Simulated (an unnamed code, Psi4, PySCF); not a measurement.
System: acetonitrile, C₂H₃N, charge 0, multiplicity 1. SMILES: CC#N
Structure (B3LYP-D3(BJ)/def2-TZVP (unnamed code) minimum search):
```
C
H 1 1.0902
H 1 1.0902 2 108.78
H 1 1.0902 2 108.78 3 118.36
C 1 1.4544 2 110.15 3 -120.82
N 5 1.1493 3 150.78 1 180.00
```

B3LYP/6-31G* beside other levels, property by property. Terms: spin-orbit terms left out; valence correlation only; open shells spin-unrestricted; non-relativistic; 6-31G* and kin with 6d, 5d where marked; atomisation electronic, to ground-state atoms; dispersion terms only where a functional's name holds one. CBS marks a two-point X^-3 extrapolation of the correlation energy; Hartree-Fock from the larger set. The bracket is a focal-point correction in the basis named. First-principles rows: single points at B3LYP-D3(BJ) geometries (unnamed code), with unscaled harmonic terms from B3LYP/6-31G* at its own minima, enthalpies of formation by atomisation with measured atoms. Sets without +, aug- or the D of def2-TZVPD hold no diffuse functions, which anions need. A high T1 diagnostic makes the coupled-cluster value less sure than usual.

Measured values: Active Thermochemical Tables 1.112 (ions: stationary electron), as tabulated in the package chemicals; G2/97 table in ASE (Curtiss et al.); G2/97 table in ASE (Curtiss et al.); NIST CCCBDB, as tabulated in the package chemicals; they hold spin-orbit and core effects, anharmonicity. Coupled cluster (unnamed code) is a level with limits of its own, used here on species with T1 under 0.025 (0.045 for open shells) and stable references: (a) RI-MP2/CBS(aug-cc-pVTZ,aug-cc-pVQZ)+[CCSD(T)-MP2]/aug-cc-pVTZ; (b) RI-MP2/CBS(cc-pVTZ,cc-pVQZ)+[CCSD(T)-MP2]/cc-pVTZ.

| property | B3LYP/6-31G* (unnamed code) | BP86/def2-SVP (PySCF) | M06-2X/6-31G* (5d) (PySCF) | wB97X-D/6-31G* (Psi4) | to compare with |
|---|---|---|---|---|---|
| C-C bond dissociation enthalpy at 298 K, to [CH3] (CH3) + [C]#N (kcal/mol) | 123.5 | 123.8 | 129.6 | 128.5 | 121.9 measured |
| proton affinity at N (heteroatom site), enthalpy at 298 K, to CC#[NH+] (kcal/mol) | 188.7 | 191.3 | 185.8 | 189.7 | 186.7 coupled cluster (b) |
| deprotonation enthalpy (C-H bond) at 298 K, to [CH2-]C#N + H+ (kcal/mol) | 389.1 | 380.4 | 387.0 | 389.8 | 374.5 coupled cluster (a) |
| size of the dipole moment (D) | 3.80 | 3.72 | 3.79 | 3.88 | 3.92 measured |
| atomisation energy (kcal/mol) | 612.9 | 641.1 | 613.9 | 611.3 | 614.4 coupled cluster (a) |
| enthalpy of formation at 298 K (kcal/mol) | 21.4 | -6.8 | 20.4 | 23.0 | 18.0 measured |

As the rows show:
- C-C bond dissociation enthalpy at 298 K, to [CH3] (CH3) + [C]#N: B3LYP/6-31G* lies 1.6 kcal/mol above the measured value.
- proton affinity at N (heteroatom site), enthalpy at 298 K, to CC#[NH+]: B3LYP/6-31G* lies 2.0 kcal/mol above coupled cluster.
- deprotonation enthalpy (C-H bond) at 298 K, to [CH2-]C#N + H+: B3LYP/6-31G* lies 14.6 kcal/mol above coupled cluster.
- size of the dipole moment: B3LYP/6-31G* lies 0.12 D below the measured value.
- atomisation energy: B3LYP/6-31G* lies 1.5 kcal/mol below coupled cluster.
- enthalpy of formation at 298 K: B3LYP/6-31G* lies 3.4 kcal/mol above the measured value.

The properties are those with a value to compare with, at most eight drawn at random. No case is left out for the size of its miss. Left out are saddle points of the reference geometry, anions that the best level run finds unbound, excited spin states, species near biochemistry, cases with under five habitual levels, runs that failed or whose electronic state is in doubt, and table entries that another table contradicts.
